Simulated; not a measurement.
# AlF₂ (quartet): PBE, r2SCAN, PBE0, B3LYP, BHLYP over vertical spin and charge gaps and displaced geometries, cc-pVDZ, part 3 of 3

Gaussian basis; cc-pVDZ, all electrons in the functionals.

## (25) B3LYP, charge 0, sextet

File in.yaml:

```yaml
crystal:
  periodic: [false, false, false]
  atoms:
    - {symbol: Al, position_ang: [0.000000, -0.888930, -0.000475]}
    - {symbol: F, position_ang: [0.000000, 0.631755, -0.984846]}
    - {symbol: F, position_ang: [0.000000, 0.630704, 0.985520]}
basis:
  gaussian: {orbitals: cc-pVDZ}
magnetization: {spin_polarized: true, initial_magnetization: 5}
hamiltonian: {xc: {name: B3LYP}}
```

Run with:

```
> dft run in.yaml --threads 1 --pin off --events-out ev --progress --plain --max-ram 2393MiB
```

The log of the run, shortened:

```text
Functional definition: B3LYP
  name "B3LYP"
  cite "Stephens, Devlin, Chabalowski & Frisch, J. Phys. Chem. 98, 11623 (1994) doi:10.1021/j100096a001"
  cite "Becke, Phys. Rev. A 38, 3098 (1988) doi:10.1103/PhysRevA.38.3098"
  cite "Lee, Yang & Parr, Phys. Rev. B 37, 785 (1988) doi:10.1103/PhysRevB.37.785"
  cite "Vosko, Wilk & Nusair, Can. J. Phys. 58, 1200 (1980) doi:10.1139/p80-159"
[...]
443 factors; integrals over basis functions are off by at most 5.4e-4 eV
[...]
mean field -12017.33232152 eV, -441.6288171754 hartree, gradient 5.1e-6 eV, S^2 8.754429; 8 other end points of the search recorded, 0 dependent functions left out
reference -12017.33251071 eV, -441.6288241282 hartree; 18, 13 occupied and 28, 33 virtual orbitals, 443 factors
Total energy: -12017.33251071 eV, -441.6288241282 hartree
```

It took 7.5 s on 1 thread of Arm Neoverse V2, shared host.

From the report: ⟨S²⟩ of the determinant 8.754 (pure sextet: 8.75).

From charge 0, quartet: +9.848 eV.

## (26) B3LYP, charge 1, triplet

Edit in.yaml of step 25 so:

```diff
@@ -8,3 +8,4 @@
   gaussian: {orbitals: cc-pVDZ}
-magnetization: {spin_polarized: true, initial_magnetization: 5}
+total_charge: 1
+magnetization: {spin_polarized: true, initial_magnetization: 2}
 hamiltonian: {xc: {name: B3LYP}}
```

The command is unchanged.

The log of the run, shortened:

```text
Functional definition: B3LYP
  name "B3LYP"
  cite "Stephens, Devlin, Chabalowski & Frisch, J. Phys. Chem. 98, 11623 (1994) doi:10.1021/j100096a001"
  cite "Becke, Phys. Rev. A 38, 3098 (1988) doi:10.1103/PhysRevA.38.3098"
  cite "Lee, Yang & Parr, Phys. Rev. B 37, 785 (1988) doi:10.1103/PhysRevB.37.785"
  cite "Vosko, Wilk & Nusair, Can. J. Phys. 58, 1200 (1980) doi:10.1139/p80-159"
[...]
443 factors; integrals over basis functions are off by at most 5.4e-4 eV
[...]
mean field -12020.93690937 eV, -441.7612833356 hartree, gradient 8.1e-6 eV, S^2 2.005299; 1 other end points of the search recorded, 0 dependent functions left out
reference -12020.93708985 eV, -441.7612899684 hartree; 16, 14 occupied and 30, 32 virtual orbitals, 443 factors
Total energy: -12020.93708985 eV, -441.7612899684 hartree
```

Run time: 1.6 s. Hardware: 1 thread of Arm Neoverse V2, shared host.

From the report: ⟨S²⟩ of the determinant 2.005 (pure triplet: 2.00).

From charge 0, quartet: +6.244 eV.

## (27) B3LYP, charge 1, quintet

Edit in.yaml of step 26 so:

```diff
@@ -9,3 +9,3 @@
 total_charge: 1
-magnetization: {spin_polarized: true, initial_magnetization: 2}
+magnetization: {spin_polarized: true, initial_magnetization: 4}
 hamiltonian: {xc: {name: B3LYP}}
```

Same command.

The log of the run, shortened:

```text
Functional definition: B3LYP
  name "B3LYP"
  cite "Stephens, Devlin, Chabalowski & Frisch, J. Phys. Chem. 98, 11623 (1994) doi:10.1021/j100096a001"
  cite "Becke, Phys. Rev. A 38, 3098 (1988) doi:10.1103/PhysRevA.38.3098"
  cite "Lee, Yang & Parr, Phys. Rev. B 37, 785 (1988) doi:10.1103/PhysRevB.37.785"
  cite "Vosko, Wilk & Nusair, Can. J. Phys. 58, 1200 (1980) doi:10.1139/p80-159"
[...]
443 factors; integrals over basis functions are off by at most 5.4e-4 eV
[...]
mean field -12012.21089982 eV, -441.4406083994 hartree, gradient 7.1e-6 eV, S^2 6.004616; 7 other end points of the search recorded, 0 dependent functions left out
reference -12012.21108870 eV, -441.4406153407 hartree; 17, 13 occupied and 29, 33 virtual orbitals, 443 factors
Total energy: -12012.21108870 eV, -441.4406153407 hartree
```

Run time: 6.5 s. Hardware: 1 thread of Arm Neoverse V2, shared host.

From the report: ⟨S²⟩ of the determinant 6.005 (pure quintet: 6.00).

From charge 0, quartet: +14.970 eV.

## (28) B3LYP, displaced geometry v1

File in.yaml:

```yaml
crystal:
  periodic: [false, false, false]
  atoms:
    - {symbol: Al, position_ang: [-0.013537, -0.896832, 0.018422]}
    - {symbol: F, position_ang: [-0.014370, 0.607804, -0.976958]}
    - {symbol: F, position_ang: [0.033594, 0.665877, 0.950795]}
basis:
  gaussian: {orbitals: cc-pVDZ}
magnetization: {spin_polarized: true, initial_magnetization: 3}
hamiltonian: {xc: {name: B3LYP}}
```

Same command.

The log of the run, shortened:

```text
Functional definition: B3LYP
  name "B3LYP"
  cite "Stephens, Devlin, Chabalowski & Frisch, J. Phys. Chem. 98, 11623 (1994) doi:10.1021/j100096a001"
  cite "Becke, Phys. Rev. A 38, 3098 (1988) doi:10.1103/PhysRevA.38.3098"
  cite "Lee, Yang & Parr, Phys. Rev. B 37, 785 (1988) doi:10.1103/PhysRevB.37.785"
  cite "Vosko, Wilk & Nusair, Can. J. Phys. 58, 1200 (1980) doi:10.1139/p80-159"
[...]
443 factors; integrals over basis functions are off by at most 5.4e-4 eV
[...]
mean field -12027.16614451 eV, -441.9902035047 hartree, gradient 3.4e-5 eV, S^2 3.754519; 2 other end points of the search recorded, 0 dependent functions left out
reference -12027.16632873 eV, -441.9902102748 hartree; 17, 14 occupied and 29, 32 virtual orbitals, 443 factors
Total energy: -12027.16632873 eV, -441.9902102748 hartree
```

Run time: 1.8 s. Hardware: 1 thread of Arm Neoverse V2, shared host.

From the report: ⟨S²⟩ of the determinant 3.755 (pure quartet: 3.75).

From charge 0, quartet: +0.014 eV.

## (29) B3LYP, displaced geometry v2

File in.yaml:

```yaml
crystal:
  periodic: [false, false, false]
  atoms:
    - {symbol: Al, position_ang: [0.074010, -0.884347, -0.004947]}
    - {symbol: F, position_ang: [-0.090864, 0.644805, -0.977580]}
    - {symbol: F, position_ang: [-0.014244, 0.611144, 0.984606]}
basis:
  gaussian: {orbitals: cc-pVDZ}
magnetization: {spin_polarized: true, initial_magnetization: 3}
hamiltonian: {xc: {name: B3LYP}}
```

Launched as before.

The log of the run, shortened:

```text
Functional definition: B3LYP
  name "B3LYP"
  cite "Stephens, Devlin, Chabalowski & Frisch, J. Phys. Chem. 98, 11623 (1994) doi:10.1021/j100096a001"
  cite "Becke, Phys. Rev. A 38, 3098 (1988) doi:10.1103/PhysRevA.38.3098"
  cite "Lee, Yang & Parr, Phys. Rev. B 37, 785 (1988) doi:10.1103/PhysRevB.37.785"
  cite "Vosko, Wilk & Nusair, Can. J. Phys. 58, 1200 (1980) doi:10.1139/p80-159"
[...]
443 factors; integrals over basis functions are off by at most 5.4e-4 eV
[...]
mean field -12027.17122828 eV, -441.9903903297 hartree, gradient 2.5e-5 eV, S^2 3.754638; 3 other end points of the search recorded, 0 dependent functions left out
reference -12027.17141218 eV, -441.9903970881 hartree; 17, 14 occupied and 29, 32 virtual orbitals, 443 factors
Total energy: -12027.17141218 eV, -441.9903970881 hartree
```

It took 1.7 s on 1 thread of Arm Neoverse V2, shared host.

From the report: ⟨S²⟩ of the determinant 3.755 (pure quartet: 3.75).

From charge 0, quartet: +0.009 eV.

## (30) BHLYP, charge 0, quartet

File in.yaml:

```yaml
crystal:
  periodic: [false, false, false]
  atoms:
    - {symbol: Al, position_ang: [0.000000, -0.888930, -0.000475]}
    - {symbol: F, position_ang: [0.000000, 0.631755, -0.984846]}
    - {symbol: F, position_ang: [0.000000, 0.630704, 0.985520]}
basis:
  gaussian: {orbitals: cc-pVDZ}
magnetization: {spin_polarized: true, initial_magnetization: 3}
hamiltonian: {xc: {name: BHLYP}}
```

The command is unchanged.

The log of the run, shortened:

```text
Functional definition: BHLYP
  name "BHLYP"
  cite "Becke, J. Chem. Phys. 98, 1372 (1993) doi:10.1063/1.464304"
  cite "Becke, Phys. Rev. A 38, 3098 (1988) doi:10.1103/PhysRevA.38.3098"
  cite "Lee, Yang & Parr, Phys. Rev. B 37, 785 (1988) doi:10.1103/PhysRevB.37.785"
[...]
443 factors; integrals over basis functions are off by at most 5.4e-4 eV
[...]
mean field -12024.58419679 eV, -441.8953186763 hartree, gradient 2.4e-5 eV, S^2 3.761305; 2 other end points of the search recorded, 0 dependent functions left out
reference -12024.58432014 eV, -441.8953232093 hartree; 17, 14 occupied and 29, 32 virtual orbitals, 443 factors
Total energy: -12024.58432014 eV, -441.8953232093 hartree
```

Run time: 2 s. Hardware: 1 thread of Arm Neoverse V2, shared host.

From the report: ⟨S²⟩ of the determinant 3.761 (pure quartet: 3.75).

## (31) BHLYP, charge 1, quintet

Edit in.yaml of step 30 so:

```diff
@@ -8,3 +8,4 @@
   gaussian: {orbitals: cc-pVDZ}
-magnetization: {spin_polarized: true, initial_magnetization: 3}
+total_charge: 1
+magnetization: {spin_polarized: true, initial_magnetization: 4}
 hamiltonian: {xc: {name: BHLYP}}
```

The command is unchanged.

The log of the run, shortened:

```text
Functional definition: BHLYP
  name "BHLYP"
  cite "Becke, J. Chem. Phys. 98, 1372 (1993) doi:10.1063/1.464304"
  cite "Becke, Phys. Rev. A 38, 3098 (1988) doi:10.1103/PhysRevA.38.3098"
  cite "Lee, Yang & Parr, Phys. Rev. B 37, 785 (1988) doi:10.1103/PhysRevB.37.785"
[...]
443 factors; integrals over basis functions are off by at most 5.4e-4 eV
[...]
mean field -12010.40140016 eV, -441.3741105136 hartree, gradient 1.9e-6 eV, S^2 6.005339; 5 other end points of the search recorded, 0 dependent functions left out
reference -12010.40152730 eV, -441.3741151858 hartree; 17, 13 occupied and 29, 33 virtual orbitals, 443 factors
Total energy: -12010.40152730 eV, -441.3741151858 hartree
```

It took 5.5 s on 1 thread of Arm Neoverse V2, shared host.

From the report: ⟨S²⟩ of the determinant 6.005 (pure quintet: 6.00).

From charge 0, quartet: +14.183 eV.

## (32) The comparison

No level is safe as a reference over these points; UCCSD(T) serves as a yardstick only. It and the other wave-function rows come from earlier runs at the same points. Energies in eV, counted from charge 0, quartet; blanks weren't run or aren't comparable.

| level | quartet to doublet | quartet to sextet | ionisation to the triplet cation | ionisation to the quintet cation | displacement v1 | displacement v2 |
| --- | --- | --- | --- | --- | --- | --- |
| UCCSD(T) | -4.185 | 9.117 | 6.115 | 14.186 | 0.003 | 0.009 |
| PBE | -3.849 | 9.418 | 6.226 | 14.633 | 0.024 | 0.012 |
| r2SCAN | -3.782 | 9.623 | 6.365 | 14.909 | 0.016 | 0.010 |
| PBE0 | -3.908 | 9.536 | 6.367 | 14.798 | 0.009 | 0.008 |
| B3LYP | -4.043 | 9.848 | 6.244 | 14.970 | 0.014 | 0.009 |
| BHLYP |  |  |  | 14.183 |  |  |
| UHF | -3.525 | 7.020 | 6.175 | 11.904 | -0.011 |  |
| RMP2 | -4.148 | 9.736 | 6.066 | 14.766 | 0.009 | 0.016 |
| UMP2 | -4.445 | 9.446 | 6.117 | 14.473 | 0.014 | 0.034 |
| RCCSD | -4.187 | 9.012 | 6.149 | 14.084 | -0.001 | 0.008 |
| RCCSD(T) | -4.187 | 9.116 | 6.115 | 14.185 | 0.003 | 0.009 |
| RCCSDT(Q) | -4.165 |  | 6.103 |  |  |  |
| UCCSDT(Q) | -4.175 |  | 6.101 | 13.998 |  |  |

Largest miss and mean time a point (UCCSD(T) took 21 s a point; shared hosts):

| level | largest miss (eV) | where | time a point |
| --- | --- | --- | --- |
| PBE | +0.447 | ionisation to the quintet cation | 3.8 s |
| r2SCAN | +0.723 | ionisation to the quintet cation | 16 s |
| PBE0 | +0.612 | ionisation to the quintet cation | 3.2 s |
| B3LYP | +0.784 | ionisation to the quintet cation | 3.4 s |
| BHLYP | -0.003 | ionisation to the quintet cation | 3.7 s |
| UHF | -2.282 | ionisation to the quintet cation |  |
| RMP2 | +0.618 | quartet to sextet |  |
| UMP2 | +0.328 | quartet to sextet |  |
| RCCSD | -0.105 | quartet to sextet |  |
| RCCSD(T) | -0.002 | quartet to doublet | 20 s |
| RCCSDT(Q) | +0.020 | quartet to doublet | 94 s |
| UCCSDT(Q) | -0.188 | ionisation to the quintet cation | 92 s |

## (33) Summary of results

The summary covers parts 1 to 3.

```
                                  quantity                                         value
              quartet to doublet, UCCSD(T)                                     -4.185 eV
               quartet to sextet, UCCSD(T)                                      9.117 eV
ionisation to the triplet cation, UCCSD(T)                                      6.115 eV
ionisation to the quintet cation, UCCSD(T)                                     14.186 eV
                 displacement v1, UCCSD(T)                                      0.003 eV
                 displacement v2, UCCSD(T)                                      0.009 eV
                         largest miss, PBE  +0.447 eV (ionisation to the quintet cation)
                      largest miss, r2SCAN  +0.723 eV (ionisation to the quintet cation)
                        largest miss, PBE0  +0.612 eV (ionisation to the quintet cation)
                       largest miss, B3LYP  +0.784 eV (ionisation to the quintet cation)
                       largest miss, BHLYP  -0.003 eV (ionisation to the quintet cation)
                    largest miss, RCCSD(T)                -0.002 eV (quartet to doublet)
```

What this shows: Misses are known at 6 of 6 points at best, and only functionals with that many are ranked. Of the functionals, PBE keep the smallest largest miss at the points compared (at most 0.447 eV) and B3LYP strays most (0.784 eV, at ionisation to the quintet cation). Functionals and the yardstick converge differently with the basis, so part of each miss in cc-pVDZ is the basis. The yardstick itself may be off where one determinant is a poor start. The program flags that the yardstick's amplitudes may have other solutions at some points.
